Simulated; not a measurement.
# Si₂C+ (doublet): one geometry, many settings, part 2 of 2

Gaussian basis; the settings change from run to run.

## Step 9: BCCD on ROHF/cc-pVDZ

in.yaml

```yaml
crystal:
  periodic: [false, false, false]
  atoms:
    - {symbol: C, position_ang: [0.000000, -1.134324, -0.058627]}
    - {symbol: Si, position_ang: [0.000000, 0.227422, 1.155842]}
    - {symbol: Si, position_ang: [0.000000, 0.257669, -1.130771]}
basis:
  gaussian: {orbitals: cc-pVDZ}
total_charge: 1
magnetization: {spin_polarized: false, initial_magnetization: 1}
correlation: {method: bccd, electrons: outside_noble_gas}
```

Started as:

```sh
$ dft run in.yaml --threads 1 --pin off --events-out ev --progress --plain --max-ram 2393MiB
```

Standard output:

```text
Functional definition: HF
  name "HF"
  cite "Fock, Z. Phys. 61, 126 (1930) doi:10.1007/BF01340294"
  parent pbe
  exchange = exact_x
  correlation = 0
503 factors; integrals over basis functions are off by at most 8.2e-4 eV
mean field evaluation 1: about -16734.2740 eV, gradient 4.8e1 eV
mean field evaluation 2: about -16734.2827 eV, gradient 4.8e1 eV
mean field evaluation 4: about -16741.8219 eV, gradient 5.3e0 eV
mean field evaluation 8: about -16742.0589 eV, gradient 3.7e-1 eV
mean field evaluation 16: about -16742.1119 eV, gradient 1.9e-3 eV
mean field evaluation 32: about -16742.1107 eV, gradient 1.5e-1 eV
mean field evaluation 64: about -16742.1119 eV, gradient 1.6e-2 eV
mean field evaluation 96: about -16741.7652 eV, gradient 5.1e-1 eV
mean field evaluation 128: about -16741.8581 eV, gradient 4.0e0 eV
mean field evaluation 160: about -16741.7358 eV, gradient 2.1e-3 eV
mean field evaluation 192: about -16742.1107 eV, gradient 2.3e-1 eV
mean field evaluation 224: about -16741.8662 eV, gradient 3.3e-1 eV
mean field evaluation 256: about -16741.7576 eV, gradient 2.5e0 eV
mean field evaluation 288: about -16741.9100 eV, gradient 3.2e-1 eV
mean field evaluation 320: about -16738.8719 eV, gradient 1.8e0 eV
mean field evaluation 352: about -16734.6698 eV, gradient 1.3e1 eV
mean field evaluation 384: about -16737.4235 eV, gradient 7.6e-3 eV
mean field evaluation 416: about -16736.9258 eV, gradient 2.9e-1 eV
mean field evaluation 448: about -16738.5999 eV, gradient 1.6e-1 eV
mean field evaluation 480: about -16742.1119 eV, gradient 2.1e-4 eV
mean field evaluation 512: about -16736.4125 eV, gradient 5.7e-3 eV
mean field evaluation 544: about -16735.3203 eV, gradient 2.3e0 eV
mean field evaluation 576: about -16738.8373 eV, gradient 7.2e0 eV
mean field evaluation 608: about -16739.8486 eV, gradient 1.8e0 eV
mean field evaluation 640: about -16736.7442 eV, gradient 7.8e-4 eV
mean field evaluation 672: about -16737.2213 eV, gradient 1.0e-2 eV
mean field evaluation 704: about -16741.7278 eV, gradient 4.6e-2 eV
mean field evaluation 736: about -16741.8348 eV, gradient 2.1e-1 eV
mean field evaluation 768: about -16739.8183 eV, gradient 7.4e-3 eV
mean field evaluation 800: about -16737.9902 eV, gradient 1.5e1 eV
mean field evaluation 832: about -16736.9189 eV, gradient 1.3e0 eV
mean field -16742.11186023 eV, -615.2612626526 hartree, gradient 6.8e-6 eV, S^2 0.750000; 19 other end points of the search recorded, 0 dependent functions left out
mean field evaluation 864: about -16742.3102 eV, gradient 7.9e-1 eV
mean field evaluation 896: about -16739.9854 eV, gradient 1.2e1 eV
mean field evaluation 928: about -16743.0146 eV, gradient 5.6e-1 eV
mean field evaluation 960: about -16742.1731 eV, gradient 1.2e-1 eV
mean field evaluation 992: about -16742.1615 eV, gradient 5.1e-1 eV
mean field evaluation 1024: about -16743.0172 eV, gradient 1.6e-1 eV
mean field evaluation 1056: about -16742.2755 eV, gradient 8.1e-2 eV
mean field evaluation 1088: about -16738.2062 eV, gradient 2.7e0 eV
determinant -16742.11186023 eV, -615.2612626526 hartree, with singles and doubles -16750.42581667 eV, -615.5667949162 hartree
determinant -16741.82801147 eV, -615.2508314031 hartree, with singles and doubles -16749.92714479 eV, -615.5484690627 hartree
determinant -16741.73579165 eV, -615.2474423870 hartree, with singles and doubles -16749.41526939 eV, -615.5296579888 hartree
determinant -16739.81826888 eV, -615.1769747248 hartree, with singles and doubles -16748.39193470 eV, -615.4920511324 hartree
determinant -16738.61714277 eV, -615.1328341545 hartree, with singles and doubles -16747.24685987 eV, -615.4499704085 hartree
determinant -16742.11186023 eV, -615.2612626526 hartree, with singles and doubles -16750.48686675 eV, -615.5690384651 hartree
determinant -16741.82801147 eV, -615.2508314031 hartree, with singles and doubles -16749.82757105 eV, -615.5448097953 hartree
unrestricted determinant -16743.02117519 eV, -615.2946793608 hartree, S^2 1.7536
11 core orbitals not correlated: weight in the atoms' cores, before any rotation towards them, 1.000 or more for the frozen orbitals, at most 0.000 for the correlated occupied ones
reference -16742.11186023 eV, -615.2612626526 hartree; 6, 5 occupied and 33, 34 virtual orbitals, 503 factors
second order -7.63379730 eV of doubles, -0.13970392 eV of singles
cycle   1  -8.24044800 eV  change    1.3e-1 eV  update   8.0e-2
cycle   2  -8.38737127 eV  change   -1.5e-1 eV  update   2.4e-2
cycle   3  -8.34332325 eV  change    4.4e-2 eV  update   1.1e-2
cycle   4  -8.33500804 eV  change    8.3e-3 eV  update   5.4e-3
cycle   5  -8.33411855 eV  change    8.9e-4 eV  update   3.4e-3
cycle   6  -8.33457676 eV  change   -4.6e-4 eV  update   2.3e-3
cycle   7  -8.33475083 eV  change   -1.7e-4 eV  update   1.9e-3
cycle   8  -8.33472537 eV  change    2.5e-5 eV  update   1.6e-3
cycle   9  -8.33435068 eV  change    3.7e-4 eV  update   1.1e-3
cycle  10  -8.33397985 eV  change    3.7e-4 eV  update   7.2e-4
cycle  11  -8.33386680 eV  change    1.1e-4 eV  update   4.8e-4
cycle  12  -8.33355588 eV  change    3.1e-4 eV  update   3.4e-4
cycle  13  -8.33364199 eV  change   -8.6e-5 eV  update   2.6e-4
cycle  14  -8.33346462 eV  change    1.8e-4 eV  update   2.0e-4
cycle  15  -8.33351098 eV  change   -4.6e-5 eV  update   1.6e-4
cycle  16  -8.33344414 eV  change    6.7e-5 eV  update   1.2e-4
cycle  17  -8.33341465 eV  change    2.9e-5 eV  update   9.6e-5
cycle  18  -8.33339650 eV  change    1.8e-5 eV  update   7.1e-5
cycle  19  -8.33336052 eV  change    3.6e-5 eV  update   4.5e-5
cycle  20  -8.33334492 eV  change    1.6e-5 eV  update   2.6e-5
cycle  21  -8.33333917 eV  change    5.7e-6 eV  update   1.5e-5
cycle  22  -8.33333562 eV  change    3.6e-6 eV  update   1.1e-5
WARN: the results are in doubt because among natural orbitals full CI differs from the method by -0.094 eV
Total energy: -16750.44519585 eV, -615.5675070881 hartree
In doubt: among natural orbitals full CI differs from the method by -0.094 eV
```

It took 18 s on 1 thread of Arm Neoverse V1, shared host.

From the report: correlation -8.3333 eV; largest double amplitude 0.10. Mind the lines of doubt at the end of the log.

## Step 10: CASCI(5,8)/STO-3G

in.yaml, as its differences from that of step 9:

```diff
@@ -7,5 +7,6 @@
 basis:
-  gaussian: {orbitals: cc-pVDZ}
+  gaussian: {orbitals: STO-3G}
 total_charge: 1
 magnetization: {spin_polarized: false, initial_magnetization: 1}
-correlation: {method: bccd, electrons: outside_noble_gas}
+correlation: {active_space: {window: {electrons: 5, orbitals: 8}, fixed_orbitals: true}}
+scf: {lower_state_search: full}
```

Launched as before.

Standard output:

```text
Functional definition: HF
  name "HF"
  cite "Fock, Z. Phys. 61, 126 (1930) doi:10.1007/BF01340294"
  parent pbe
  exchange = exact_x
  correlation = 0
257 factors; integrals over basis functions are off by at most 2.0e-5 eV
mean field evaluation 1: about -16542.9533 eV, gradient 4.0e1 eV
mean field evaluation 2: about -16542.9771 eV, gradient 4.0e1 eV
mean field evaluation 4: about -16549.5279 eV, gradient 1.9e0 eV
mean field evaluation 8: about -16549.8473 eV, gradient 7.6e-1 eV
mean field evaluation 16: about -16549.9438 eV, gradient 7.6e-2 eV
mean field evaluation 32: about -16538.6258 eV, gradient 2.9e1 eV
mean field evaluation 64: about -16549.6412 eV, gradient 6.8e-2 eV
mean field evaluation 96: about -16549.6484 eV, gradient 2.8e-1 eV
mean field evaluation 128: about -16542.8335 eV, gradient 8.3e0 eV
mean field evaluation 160: about -16549.9711 eV, gradient 1.4e-1 eV
mean field evaluation 192: about -16549.9230 eV, gradient 1.1e-1 eV
mean field evaluation 224: about -16549.5977 eV, gradient 2.8e0 eV
mean field evaluation 256: about -16549.9763 eV, gradient 6.3e-6 eV
mean field evaluation 288: about -16549.7035 eV, gradient 3.4e-4 eV
mean field evaluation 320: about -16549.7216 eV, gradient 1.3e-6 eV
mean field -16549.97625590 eV, -608.2004094275 hartree, gradient 1.4e-6 eV, S^2 0.750000; 18 other end points of the search recorded, 0 dependent functions left out
reference -16549.97625590 eV, -608.2004094275 hartree; 17, 16 occupied and 6, 7 virtual orbitals, 257 factors
state -16552.42450392 eV, -608.2903808828 hartree
Total energy: -16552.42450392 eV, -608.2903808828 hartree
```

It took 1.6 s on 1 thread of Arm Neoverse V1, shared host.

From the report: 790 determinants; active occupations 1.86, 1.78, 1.00, 0.19, 0.10, 0.03, 0.02, 0.01.

## Step 11: All runs side by side

 † marks a result that the program doubts.

```csv
level,correlated,functions,energy (eV),time
MP2 on ROHF/cc-pVDZ,outside noble gas,50,-16749.8854,4.4 s
MP2 on UHF/6-31G,all,35,-16743.5866,2.4 s
MP2 on UHF/cc-pVDZ,outside noble gas,50,-16749.0025,7.5 s
MP2 on ROHF/STO-3G,valence,23,-16554.4316,1.4 s
"CASCI(3,4)/STO-3G",,23,-16550.3339,0.15 s
CISD/def2-SVPD,valence,68,-16743.5874,13 s
MP2 on UHF/6-31G (beside a point charge),all,35,-16740.5626,1.9 s
BCCD on ROHF/cc-pVDZ †,outside noble gas,50,-16750.4452,18 s
"CASCI(5,8)/STO-3G",,23,-16552.4245,1.6 s
```

## Step 12: Summary of results

What follows sums up all 2 parts.

| quantity | value |
| --- | --- |
| runs | 9 |
| quickest | CASCI(3,4)/STO-3G, 0.15 s |
| slowest | BCCD on ROHF/cc-pVDZ †, 18 s |

Total energies in different bases, with other cores or another treatment of relativity can't be set against each other. BCCD on ROHF/cc-pVDZ † took 120 times as long as CASCI(3,4)/STO-3G; the jobs differ in more than the method.
